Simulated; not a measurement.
## Property card for LaC₂

LaC₂:
```
LaC2
1.0
   -1.92954     1.92954     3.24750
    1.92954    -1.92954     3.24750
    1.92954     1.92954    -3.24750
La C
1 2
Direct
  0.00000   0.00000   0.00000
  0.40109   0.40109   0.00000
  0.59891   0.59891   0.00000
```

Space group I4/mmm (No. 139), MoSi2 or CaC2 type; conventional cell a = b = 3.859 Å, c = 6.495 Å, α = β = γ = 90.00°.

Method: the unnamed program at the LDA level (PAW). Structure relaxed to zero pressure with the same functional. Other levels are named where they apply.

**Cell and energy**

Volume per atom: 16.12 Å³
Density: 5.59 g/cm³
Formation energy from the elements (no fitted shifts): -0.096 eV/atom

**Electronic structure**

- Electronic character = metallic (no gap)
- Density of states at the Fermi level = 0.33 states/eV per atom (mean over ±0.08 eV)

**Mechanics**

Bulk modulus (Birch–Murnaghan fit): 105 GPa
Pressure derivative B′: 4.6
Elastic constants (relaxed ions, GPa): C11 = 153, C12 = 101, C13 = 25.5, C33 = 394, C44 = 11.0, C66 = 74.2
Mechanical stability: stable (all eigenvalues of C positive)
Hill bulk and shear moduli: 108 and 38.3 GPa
Young's modulus: 103 GPa
Poisson's ratio: 0.34
Debye temperature from the elastic constants: 346 K

**Phonons**

* **Highest zone-centre frequency**: 1687 cm⁻¹
* **Zone-centre stability**: no imaginary mode at Γ

Measured values beside these (the calculation is for a static lattice, so differences also hold thermal and zero-point effects unless the basis says static lattice):

| quantity | measured | LDA | basis and source |
|---|---|---|---|
| ΔH_f (eV/atom) | -0.28 | -0.10 | room temperature; 298 K; as given in Amanda Wang, Ryan Kingsbury, Matthew McDermott et al., Scientific Reports (2021), doi:10.1038/s41598-021-94550-5 |

The workflow started from a Materials Project entry (that database holds measured and hypothetical structures alike); the Crystallography Open Database files this formula in space group No. 139, but the cells were not matched. Its standing as an ambient phase is unchecked. Symmetry was held in the LDA relaxation. As this level gives no gap, shear constants depend on the k-mesh and smearing (Fermi–Dirac, 0.1 eV here). As this level gives no gap, phonon frequencies hold no LO–TO term and depend on the k-mesh and smearing (Fermi–Dirac, 0.1 eV here). The references are the lowest solids computed at this level, not always the standard phases. Spin–orbit coupling is left out wherever it is not named.

Potentials: the later of the program's two PAW sets.
